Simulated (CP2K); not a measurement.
**CH3N (methanimine) at HF/cc-pVTZ**

What is the vertical ionisation energy of CH3N (methanimine) at HF/cc-pVTZ? 

The calculation is run with CP2K 2026.2.

**Measured values to compare with.**

NIST CCCBDB quotes, for the gas: dipole moment 2 D.

The results are compared with them further down.

**1. The system as given**

CH3N has 5 atoms, charge 0, and is taken as a singlet. SMILES: `C=N`. Geometry: relaxed at PBE0-D4/def2-TZVP.

Bond lengths: C1–N2 1.261 Å, C1–H3 1.096 Å, C1–H4 1.092 Å, N2–H5 1.021 Å. Angles: C1–N2–H5 111.0°, N2–C1–H3 124.9°, N2–C1–H4 118.8°, H3–C1–H4 116.3°.

**2. A single-point energy at HF/cc-pVTZ**

The input, qs.inp:

```
&FORCE_EVAL
  METHOD QS
  &DFT
    BASIS_SET_FILE_NAME ./cc_pvtz.basis
    POTENTIAL_FILE_NAME POTENTIAL
    &QS
      METHOD GAPW
      EPS_DEFAULT 1.0E-10
    &END
    &MGRID
      CUTOFF 280
      REL_CUTOFF 50
      NGRIDS 4
    &END
    &POISSON
      PERIODIC NONE
      POISSON_SOLVER MULTIPOLE
    &END
    &SCF
      SCF_GUESS ATOMIC
      EPS_SCF 1.0E-07
      MAX_SCF 150
      ADDED_MOS 10
      &DIAGONALIZATION
        ALGORITHM STANDARD
      &END
      &MIXING
        METHOD DIRECT_P_MIXING
        ALPHA 0.4
      &END
    &END
    &XC
      &XC_FUNCTIONAL NONE
      &END
      &HF
        FRACTION 1
        &SCREENING
          EPS_SCHWARZ 1.0E-10
        &END
        &MEMORY
          MAX_MEMORY 1050
        &END
      &END
    &END
    &PRINT
      &MOMENTS
        PERIODIC F
        REFERENCE COM
        MAX_MOMENT 1
      &END
      &MO ON
        ENERGIES T
        OCCUPATION_NUMBERS T
        NDIGITS 6
        &EACH
          QS_SCF 0
        &END
        ADD_LAST NUMERIC
      &END
      &LOWDIN ON
      &END
      &HIRSHFELD OFF
      &END
      &MO_MOLDEN ON
        NDIGITS 8
      &END
    &END
  &END
  &SUBSYS
    &CELL
      ABC 8.7 9.8 7.6
      PERIODIC NONE
    &END
    &COORD
      C     -0.037200    -0.386500     0.038000
      N      0.623200     0.654300    -0.225900
      H     -1.090200    -0.400600     0.342700
      H      0.457500    -1.356900    -0.036200
      H      0.046700     1.489800    -0.118600
    &END
    &TOPOLOGY
      &CENTER_COORDINATES
      &END
    &END
    &KIND C
      BASIS_SET cc-pVTZ
      POTENTIAL ALL
      LEBEDEV_GRID 194
      RADIAL_GRID 100
    &END
    &KIND N
      BASIS_SET cc-pVTZ
      POTENTIAL ALL
      LEBEDEV_GRID 194
      RADIAL_GRID 100
    &END
    &KIND H
      BASIS_SET cc-pVTZ
      POTENTIAL ALL
      LEBEDEV_GRID 194
      RADIAL_GRID 100
    &END
  &END
&END

&GLOBAL
  PROJECT_NAME qs
  RUN_TYPE ENERGY
  PRINT_LEVEL MEDIUM
&END
```

On the command line:

```sh
$ OMP_NUM_THREADS=1 cp2k.psmp qs.inp > qs.out
```

Output:

```text
CP2K| version string:                                       CP2K version 2026.2
[...]
 GLOBAL| Method name                                                        CP2K
[...]
 GLOBAL| Run type                                                         ENERGY
[...]
 DFT| Spin restricted Kohn-Sham (RKS) calculation                            RKS
 DFT| Multiplicity                                                             1
[...]
 DFT| Charge                                                                   0
[...]
 QS| Method:                                                                GAPW
[...]
 QS| Density cutoff [a.u.]:                                                140.0
[...]
 QS| Relative density cutoff [a.u.]:                                        25.0
[...]
                             - Atoms:                                          5
[...]
                             - Spherical basis functions:                    102
[...]
 Number of electrons:                                                         16
[...]
     1 P_Mix/Diag. 0.40E+00    7.3     0.87296145       -94.4887687006 -9.45E+01
[...]
    20 DIIS/Diag.  0.44E-07    0.3     0.00000008       -94.0678647971 -5.68E-14
  *** SCF run converged in    20 steps ***
[...]
  Overlap energy of the core charge distribution:               0.00000431092490
  Self energy of the core charge distribution:                -81.14374523884399
  Core Hamiltonian energy:                                    -13.37311662817493
  Hartree energy:                                              29.94550599657394
  Exchange-correlation energy:                                  0.00000000000000
  Hartree-Fock Exchange energy:                               -12.82076278774606
[...]
                     Mulliken Population Analysis
 #  Atom  Element  Kind  Atomic population                           Net charge
       1     C        1          6.072767                             -0.072767
       2     N        2          7.296092                             -0.296092
       3     H        3          0.912156                              0.087844
       4     H        3          0.881468                              0.118532
       5     H        3          0.837516                              0.162484
 # Total charge                             16.000000                 -0.000000
[...]
  Dipole moment [Debye]
    X= -0.2016458E+01 Y= -0.5432176E+00 Z=  0.6244533E+00  Total=      2.1797090
 ENERGY| Total FORCE_EVAL ( QS ) energy [hartree]            -94.067864797060523
[...]
```

Run time: 13 s. Hardware: 1 thread of Arm Neoverse V2, shared host; peak memory 0.46 GiB.

**3. The doublet cation**

The input, qs.inp:

```
&GLOBAL
   PROJECT qs
   RUN_TYPE ENERGY
   PRINT_LEVEL MEDIUM
&END

&FORCE_EVAL
   METHOD QUICKSTEP
   &DFT
      BASIS_SET_FILE_NAME ./cc_pvtz.basis
      POTENTIAL_FILE_NAME POTENTIAL
      CHARGE 1
      MULTIPLICITY 2
      UKS T
      # Quickstep
      &QS
         METHOD GAPW
         EPS_DEFAULT 1.0E-10
      &END
      # plane-wave cutoff in Ry
      &MGRID
         CUTOFF 280
         REL_CUTOFF 50
         NGRIDS 4
      &END
      &POISSON
         PERIODIC NONE
         POISSON_SOLVER MULTIPOLE
      &END
      # SCF settings
      &SCF
         SCF_GUESS ATOMIC
         EPS_SCF 1.0E-07
         MAX_SCF 100
         ADDED_MOS 5
         &DIAGONALIZATION
            ALGORITHM STANDARD
         &END
         &MIXING
            METHOD DIRECT_P_MIXING
            ALPHA 0.4
         &END
      &END
      &XC
         &XC_FUNCTIONAL NONE
         &END
         &HF
            FRACTION 1
            &SCREENING
               EPS_SCHWARZ 1.0E-10
            &END
            &MEMORY
               MAX_MEMORY 1050
            &END
         &END
      &END
      &PRINT
         &MOMENTS
            PERIODIC F
            REFERENCE COM
            MAX_MOMENT 1
         &END
         &MO ON
            ENERGIES T
            OCCUPATION_NUMBERS T
            NDIGITS 6
            &EACH
               QS_SCF 0
            &END
            ADD_LAST NUMERIC
         &END
         &LOWDIN ON
         &END
         &HIRSHFELD OFF
         &END
         &MO_MOLDEN ON
            NDIGITS 8
         &END
      &END
   &END
   # structure
   &SUBSYS
      &CELL
         ABC 8.7 9.8 7.6
         PERIODIC NONE
      &END
      &COORD
         C      4.546300     4.447050     3.779600
         N      5.206700     5.487850     3.515700
         H      3.493300     4.432950     4.084300
         H      5.041000     3.476650     3.705400
         H      4.630200     6.323350     3.623000
      &END
      &KIND C
         BASIS_SET cc-pVTZ
         POTENTIAL ALL
         LEBEDEV_GRID 194
         RADIAL_GRID 100
      &END
      &KIND N
         BASIS_SET cc-pVTZ
         POTENTIAL ALL
         LEBEDEV_GRID 194
         RADIAL_GRID 100
      &END
      &KIND H
         BASIS_SET cc-pVTZ
         POTENTIAL ALL
         LEBEDEV_GRID 194
         RADIAL_GRID 100
      &END
   &END
&END
```

On the command line:

```sh
$ OMP_NUM_THREADS=1 cp2k.psmp -i qs.inp -o qs.out
```

Output:

```text
CP2K| version string:                                       CP2K version 2026.2
[...]
 GLOBAL| Method name                                                        CP2K
[...]
 GLOBAL| Run type                                                         ENERGY
[...]
 DFT| Spin unrestricted (spin-polarized) Kohn-Sham calculation               UKS
 DFT| Multiplicity                                                             2
[...]
 DFT| Charge                                                                   1
[...]
 QS| Method:                                                                GAPW
[...]
 QS| Density cutoff [a.u.]:                                                140.0
[...]
 QS| Relative density cutoff [a.u.]:                                        25.0
[...]
                             - Atoms:                                          5
[...]
                             - Spherical basis functions:                    102
[...]
 Number of electrons:                                                          8
[...]
     1 P_Mix/Diag. 0.40E+00    7.5     0.50891617       -90.2247250583 -9.02E+01
[...]
    33 DIIS/Diag.  0.31E-07    0.4     0.00000002       -93.7274822171  2.20E-12
  *** SCF run converged in    33 steps ***
[...]
  Overlap energy of the core charge distribution:               0.00000431092490
  Self energy of the core charge distribution:                -81.14374523884399
  Core Hamiltonian energy:                                    -13.65635953038064
  Hartree energy:                                              30.28424472834072
  Exchange-correlation energy:                                  0.00000000000000
  Hartree-Fock Exchange energy:                               -12.57024332336671
[...]
  Ideal and single determinant S**2 :                    0.750000       0.873548
[...]
                     Mulliken Population Analysis
 #  Atom  Element  Kind  Atomic population (alpha,beta) Net charge  Spin moment
       1     C        1         2.744027     3.171700     0.084273    -0.427672
       2     N        2         4.044710     2.804866     0.150424     1.239844
       3     H        3         0.432614     0.332055     0.235331     0.100558
       4     H        3         0.412383     0.355466     0.232151     0.056917
       5     H        3         0.366266     0.335913     0.297821     0.030353
 # Total charge and spin        8.000000     7.000000     1.000000     1.000000
[...]
  Dipole moment [Debye]
    X= -0.1385224E+01 Y= -0.7097768E-01 Z=  0.4060226E+00  Total=      1.4452470
 ENERGY| Total FORCE_EVAL ( QS ) energy [hartree]            -93.727482217111074
[...]
```

Wall time 22 s (1 thread of Arm Neoverse V2, shared host); peak memory 0.48 GiB.

**4. What came out**

Level: HF/cc-pVTZ.

| quantity | value |
| --- | --- |
| singlet CH3N: total energy | -94.06786 Eh |
| singlet CH3N: dipole moment | 2.18 D |
| singlet CH3N: HOMO energy | -11.65 eV |
| singlet CH3N: LUMO energy | 3.98 eV |
| singlet CH3N: HOMO–LUMO gap | 15.62 eV |
| doublet cation: total energy | -93.72748 Eh |
| doublet cation: HOMO energy (highest over α and β) | -21.14 eV |
| doublet cation: LUMO energy (lowest over α and β) | -7.15 eV |
| doublet cation: ⟨S²⟩ | 0.874 |
| vertical ionisation energy (to the doublet cation) | 9.262 eV |

**Reading.** The vertical ionisation energy comes to 9.26 eV (894 kJ/mol). −ε(HOMO) before ionisation, 11.65 eV, is 2.39 eV above this ionisation energy. At HF/cc-pVTZ: Experiment gives 2.00 D for the dipole moment (NIST CCCBDB), so the computed value is 0.18 D (9 %) too high. ⟨S²⟩ (doublet cation) is 0.87 where a pure doublet has 0.75: the reference is spin-contaminated.
